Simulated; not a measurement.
IrO$_{2}$ (rutile, space group No. 136), PBE (plane waves, PAW), all energies at zero smearing, with the estimated change up to a 700 eV cutoff added, with one set of potentials and settings (totals compare only within such a set). Cell of 6 atoms (2 Ir, 4 O): -26135.283 eV.

| element | reference phase | E (eV/atom) |
|---|---|---|
| Ir | Fm-3m, 1 atoms in the cell | -11935.3137 |
| O | C2/m, 4 atoms in the cell, spin-polarised | -565.0000 |

Formation energy per atom, worked out: (-26135.283 − 2×(-11935.3137) − 4×(-565.0000))/6 = -0.776 eV/atom (-75 kJ per mol of atoms), at 0 K, without zero-point energy or fitted corrections.

Measured, for comparison: ΔH_f (eV/atom) -0.84 [room temperature; 298 K; sources disagree; as given in arXiv:1811.08952] against -0.78. The calculation is for a static lattice.

Space group P4_2/mnm (rutile). The cell was relaxed with PBE under the symmetry of its start; of distortions, only those at the zone centre were tested. The run is not spin-polarised. The references are the lowest solids computed at this level, not always the standard phases (solids in place of the gases). Scalar-relativistic: spin–orbit coupling is off unless named, which matters more the heavier the elements.

Potentials: the later of the program's two PAW sets.
